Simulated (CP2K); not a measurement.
# HF/STO-3G run of N2 (nitrogen)

What is the vertical ionisation energy of N2 (nitrogen) at HF/STO-3G? 

The calculation is run with CP2K 2026.2.

4 further runs of the same task are left out: 2 that didn't finish, 2 set aside as unsound or not needed.

**The experiment to reproduce.**

From NIST CCCBDB, for the gas: vertical ionisation energy 15.58 eV.

The results are compared with them further down.

## 1. The system as given

The species is N2 (2 atoms), meant as a singlet with charge 0. As SMILES, `N#N`. The coordinates come from a PBE0-D4/def2-TZVP relaxation.

Bond lengths: N1–N2 1.090 Å.

## 2. A single-point energy at HF/STO-3G

Input file qs.inp:

```
&GLOBAL
 PROJECT qs
 RUN_TYPE ENERGY
 PRINT_LEVEL MEDIUM
&END GLOBAL

&FORCE_EVAL
 METHOD QS
 &DFT
  BASIS_SET_FILE_NAME ./sto_3g.basis
  POTENTIAL_FILE_NAME POTENTIAL
  CHARGE 0
  MULTIPLICITY 1
  &QS
   METHOD GAPW
   EPS_DEFAULT 1.0E-10
  &END QS
  &MGRID
   CUTOFF 280
   REL_CUTOFF 50
   NGRIDS 4
  &END MGRID
  &POISSON
   PERIODIC NONE
   POISSON_SOLVER MULTIPOLE
  &END POISSON
  &SCF
   SCF_GUESS ATOMIC
   EPS_SCF 1.0E-07
   MAX_SCF 80
   ADDED_MOS 5
   &DIAGONALIZATION
    ALGORITHM STANDARD
   &END DIAGONALIZATION
   &MIXING
    METHOD DIRECT_P_MIXING
    ALPHA 0.4
   &END MIXING
  &END SCF
  &XC
   &XC_FUNCTIONAL NONE
   &END XC_FUNCTIONAL
   &HF
    FRACTION 1
    &SCREENING
     EPS_SCHWARZ 1.0E-10
     SCREEN_ON_INITIAL_P F
    &END SCREENING
    &INTERACTION_POTENTIAL
     POTENTIAL_TYPE COULOMB
    &END INTERACTION_POTENTIAL
    &MEMORY
     MAX_MEMORY 1050
    &END MEMORY
   &END HF
  &END XC
  &PRINT
   &MOMENTS
    PERIODIC F
    REFERENCE COM
    MAX_MOMENT 1
   &END MOMENTS
   &MO ON
    ENERGIES T
    OCCUPATION_NUMBERS T
    NDIGITS 6
    &EACH
     QS_SCF 0
    &END EACH
    ADD_LAST NUMERIC
   &END MO
   &LOWDIN ON
   &END LOWDIN
   &HIRSHFELD OFF
   &END HIRSHFELD
   &MO_MOLDEN ON
    NDIGITS 8
   &END MO_MOLDEN
  &END PRINT
 &END DFT
 &SUBSYS
  &CELL
   ABC [angstrom] 7.9 7.3 7.5
   PERIODIC NONE
  &END CELL
  &COORD
   N      4.415500     3.499700     3.989800
   N      3.484500     3.800300     3.510200
  &END COORD
  &KIND N
   BASIS_SET STO-3G
   POTENTIAL ALL
   LEBEDEV_GRID 194
   RADIAL_GRID 100
  &END KIND
 &END SUBSYS
&END FORCE_EVAL
```

Command:

```
OMP_NUM_THREADS=1 cp2k.psmp -i qs.inp > qs.out 2>&1
```

What it wrote:

```text
CP2K| version string:                                       CP2K version 2026.2
[...]
 GLOBAL| Method name                                                        CP2K
[...]
 GLOBAL| Run type                                                         ENERGY
[...]
 *** WARNING in qs_environment.F:2210 :: More added MOs requested than     ***
 *** available. The full set of unoccupied MOs will be used. Use           ***
 *** 'ADDED_MOS -1' to always use all available MOs and to get rid of this ***
[...]
 DFT| Spin restricted Kohn-Sham (RKS) calculation                            RKS
 DFT| Multiplicity                                                             1
[...]
 DFT| Charge                                                                   0
[...]
 QS| Method:                                                                GAPW
[...]
 QS| Density cutoff [a.u.]:                                                140.0
[...]
 QS| Relative density cutoff [a.u.]:                                        25.0
[...]
                             - Atoms:                                          2
[...]
                             - Spherical basis functions:                     10
[...]
 Number of electrons:                                                         14
[...]
     1 P_Mix/Diag. 0.40E+00    0.2     0.66517069      -107.6431859548 -1.08E+02
[...]
    12 DIIS/Diag.  0.29E-07    0.1     0.00000002      -107.4938830973  1.99E-13
  *** SCF run converged in    12 steps ***
[...]
  Overlap energy of the core charge distribution:               0.00001139418159
  Self energy of the core charge distribution:                -95.59915348636920
  Core Hamiltonian energy:                                    -14.33097392689498
  Hartree energy:                                              22.82202558503959
  Exchange-correlation energy:                                  0.00000000000000
  Hartree-Fock Exchange energy:                               -13.14354376337315
[...]
                     Mulliken Population Analysis
 #  Atom  Element  Kind  Atomic population                           Net charge
       1     N        1          7.000000                             -0.000000
       2     N        1          7.000000                              0.000000
 # Total charge                             14.000000                  0.000000
[...]
  Dipole moment [Debye]
    X= -0.1121990E-11 Y=  0.7472405E-11 Z= -0.1081015E-10  Total=      0.0000000
 ENERGY| Total FORCE_EVAL ( QS ) energy [hartree]           -107.493883097320719
[...]
```

Wall time 2.4 s (1 thread of Intel Xeon Platinum 8488C (Sapphire Rapids), shared host); peak memory 0.34 GiB.

## 3. The doublet cation, same level

Input file job.inp:

```
&GLOBAL
  PROJECT_NAME job
  RUN_TYPE ENERGY
  PRINT_LEVEL MEDIUM
&END GLOBAL
&FORCE_EVAL
  METHOD QS
  &DFT
    BASIS_SET_FILE_NAME ./sto_3g.basis
    POTENTIAL_FILE_NAME POTENTIAL
    CHARGE 1
    MULTIPLICITY 2
    UKS T
    &QS
      METHOD GAPW
      EPS_DEFAULT 1.0E-10
    &END QS
    &MGRID
      CUTOFF 280
      REL_CUTOFF 50
      NGRIDS 4
    &END MGRID
    &POISSON
      PERIODIC NONE
      POISSON_SOLVER MULTIPOLE
    &END POISSON
    &SCF
      SCF_GUESS ATOMIC
      EPS_SCF 1.0E-06
      MAX_SCF 40
      &OT
        MINIMIZER DIIS
        PRECONDITIONER FULL_ALL
      &END OT
      &OUTER_SCF
        EPS_SCF 1.0E-06
        MAX_SCF 5
      &END OUTER_SCF
    &END SCF
    &XC
      &XC_FUNCTIONAL NONE
      &END XC_FUNCTIONAL
      &HF
        FRACTION 1
        &SCREENING
          EPS_SCHWARZ 1.0E-10
        &END SCREENING
        &MEMORY
          MAX_MEMORY 1050
        &END MEMORY
      &END HF
    &END XC
    &PRINT
      &MOMENTS
        PERIODIC F
        REFERENCE COM
        MAX_MOMENT 1
      &END MOMENTS
      &MO_CUBES
        NLUMO 5
        NHOMO -1
        WRITE_CUBE F
      &END MO_CUBES
      &LOWDIN ON
      &END LOWDIN
      &HIRSHFELD OFF
      &END HIRSHFELD
      &MO_MOLDEN ON
        NDIGITS 8
        NLUMO 5
      &END MO_MOLDEN
    &END PRINT
  &END DFT
  &SUBSYS
    &CELL
      ABC 7.9 7.3 7.5
      PERIODIC NONE
    &END CELL
    &COORD
      SCALED T
      N    0.55892405   0.47941096   0.53197333
      N    0.44107595   0.52058904   0.46802667
    &END COORD
    &KIND N
      BASIS_SET STO-3G
      POTENTIAL ALL
      LEBEDEV_GRID 194
      RADIAL_GRID 100
    &END KIND
  &END SUBSYS
&END FORCE_EVAL
```

Command:

```
OMP_NUM_THREADS=1 cp2k.psmp job.inp > job.out
```

What it wrote:

```text
CP2K| version string:                                       CP2K version 2026.2
[...]
 GLOBAL| Method name                                                        CP2K
[...]
 GLOBAL| Run type                                                         ENERGY
[...]
 DFT| Spin unrestricted (spin-polarized) Kohn-Sham calculation               UKS
 DFT| Multiplicity                                                             2
[...]
 DFT| Charge                                                                   1
[...]
 QS| Method:                                                                GAPW
[...]
 QS| Density cutoff [a.u.]:                                                140.0
[...]
 QS| Relative density cutoff [a.u.]:                                        25.0
[...]
                             - Atoms:                                          2
[...]
                             - Spherical basis functions:                     10
[...]
 Number of electrons:                                                          7
[...]
     1 OT DIIS     0.15E+00    0.2     0.49330545      -100.2096337660 -1.00E+02
[...]
     3 OT DIIS     0.15E+00    0.1     0.00000088      -106.9748461184 -2.07E-10
  *** SCF run converged in     3 steps ***
[...]
  Overlap energy of the core charge distribution:               0.00001139419157
  Self energy of the core charge distribution:                -95.59915348636920
  Core Hamiltonian energy:                                    -15.68610902469043
  Hartree energy:                                              24.24981580429079
  Exchange-correlation energy:                                  0.00000000000000
  Hartree-Fock Exchange energy:                               -12.64568376278912
[...]
                     Mulliken Population Analysis
 #  Atom  Element  Kind  Atomic population (alpha,beta) Net charge  Spin moment
       1     N        1         4.113665     2.359425     0.526910     1.754241
       2     N        1         2.886334     3.640575     0.473091    -0.754240
 # Total charge and spin        7.000000     6.000000     1.000001     1.000000
[...]
  Dipole moment [Debye]
    X=  0.1260258E+01 Y= -0.4070606E+00 Z=  0.6492236E+00  Total=      1.4749370
[...]
 HOMO - LUMO gap [eV] :   16.181041
 ENERGY| Total FORCE_EVAL ( QS ) energy [hartree]           -106.974846118405864
[...]
```

Run time: 13 s. Hardware: 1 thread of Intel Xeon Platinum 8488C (Sapphire Rapids), shared host; peak memory 0.35 GiB.

## 4. What came out

Level: HF/STO-3G.

| quantity | value |
| --- | --- |
| singlet N2: total energy | -107.49388 Eh |
| singlet N2: dipole moment | 0.00 D |
| singlet N2: HOMO energy | -14.73 eV |
| singlet N2: LUMO energy | 7.75 eV |
| singlet N2: HOMO–LUMO gap | 22.48 eV |
| doublet cation: total energy | -106.97485 Eh |
| doublet cation: HOMO energy (highest over α and β) | -28.68 eV |
| doublet cation: LUMO energy (lowest over α and β) | -12.87 eV |
| doublet cation: ⟨S²⟩ | 1.087 |
| vertical ionisation energy (to the doublet cation) | 14.124 eV |

What this shows: The vertical ionisation energy comes to 14.12 eV (1363 kJ/mol). −ε(HOMO) before ionisation, 14.73 eV, is 0.61 eV above this ionisation energy. The measured vertical value is 15.58 eV (NIST CCCBDB): this level is 1.46 eV (9 %) too low. In a minimal basis such a difference can be off by several eV, whatever the method. ⟨S²⟩ (doublet cation) is 1.09 where a pure doublet has 0.75: the reference is spin-contaminated.
